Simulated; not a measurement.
# Data sheet: CaI₂ (DFT)

CaI2:
```cif
data_CaI2
_chemical_formula_sum 'Ca1 I2'
_space_group_name_H-M_alt 'P-3m1'
_space_group_IT_number 164
_space_group_name_Hall '-P 3 2"'
_cell_length_a 4.51784
_cell_length_b 4.51784
_cell_length_c 7.24981
_cell_angle_alpha 90.000
_cell_angle_beta 90.000
_cell_angle_gamma 120.000
loop_
_atom_site_label
_atom_site_type_symbol
_atom_site_symmetry_multiplicity
_atom_site_Wyckoff_symbol
_atom_site_fract_x
_atom_site_fract_y
_atom_site_fract_z
_atom_site_occupancy
Ca1 Ca 1 a 0.00000 0.00000 0.00000 1
I1 I 2 d 0.33333 0.66667 0.24308 1
```

Space group P-3m1 (No. 164), CdI2 type; conventional cell a = b = 4.518 Å, c = 7.250 Å, α = β = 90.00°, γ = 120.00°.

Method: the unnamed program at the r²SCAN level (PAW). Geometry: relaxed at this level of theory. Other levels are named where they apply.

**Cell and energy**

```
Item                                                                 Result
-----------------------------------------------------  --------------------
Volume per atom                                                    42.72 Å³
Density                                                          3.81 g/cm³
Formation energy from the elements (no fitted shifts)  -180 kJ/mol of atoms
```

**Electronic structure**

```
Quantity                                                        Value
----------------------------------------  ---------------------------
Band gap                                           4.15 eV (indirect)
Valence-band maximum                                             at Γ
Conduction-band minimum                   at M (3 equivalent valleys)
Smallest direct gap on the standard path                      4.78 eV
```

Measured values beside these (the calculation is for a static lattice, so differences also hold thermal and zero-point effects unless the basis says static lattice):

| quantity | measured | r²SCAN | basis and source |
|---|---|---|---|
| ΔH_f (eV/atom) | -1.85 | -1.87 | room temperature; 298 K; as given in Amanda Wang, Ryan Kingsbury, Matthew McDermott et al., Scientific Reports (2021), doi:10.1038/s41598-021-94550-5 |

The workflow started from a Materials Project entry (that database holds measured and hypothetical structures alike); the Crystallography Open Database files this formula in space group No. 164, but the cells were not matched. Whether it is the stable phase at ambient conditions was not checked. The r²SCAN relaxation kept the symmetry of its start; whether a distortion lowers the energy is not shown. A crystal of weakly bound layers computed without a dispersion correction: the cell and the soft elastic constants depend strongly on that. The references are the lowest solids computed at this level, not always the standard phases. Scalar-relativistic: spin–orbit coupling is off unless named, which matters more the heavier the elements.

Potentials: the later of the program's two PAW sets.
